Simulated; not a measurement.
CoSi2 (fluorite or antifluorite type): measured values beside static-lattice DFT from the program (plane waves, PAW), each functional on its own relaxed cell.

Basis and source of the measured values:
- a, V: room temperature; as given in Ganesh Hegde, R. Chris Bowen, Applied Physics Letters (2014), arXiv:1405.1317
- ΔH_f: room temperature; 298 K; as given in Amanda Wang, Ryan Kingsbury, Matthew McDermott et al., Scientific Reports (2021), doi:10.1038/s41598-021-94550-5

```json
[
 {"quantity": "a (Å)", "measured": "5.365", "PBE": "[?]", "r²SCAN": "5.315"},
 {"quantity": "V (Å³/atom)", "measured": "12.87", "PBE": "[?]", "r²SCAN": "12.51"},
 {"quantity": "ΔH_f (eV/atom)", "measured": "-0.36", "PBE": "[?]", "r²SCAN": "-0.40"}
]
```

Fill in the missing entries.


- a (Å), PBE: 5.360
- V (Å³/atom), PBE: 12.83
- ΔH_f (eV/atom), PBE: -0.46

Where the basis is not the static lattice, differences also hold thermal and zero-point effects, which the calculations leave out.

All cells were relaxed under the symmetry of their starts (and spin orders); stability against distortions was not tested throughout. Rows with no word on spin ran without spin polarisation.

Potentials: the earlier of the program's two PAW sets. The files were generated under PBE; for other functionals the program regenerates the frozen cores, and for LDA and PBEsol the local potential too.

The program is a plane-wave DFT code.

Formation energies count from the lowest solids of the elements computed at the same level, not from gases.
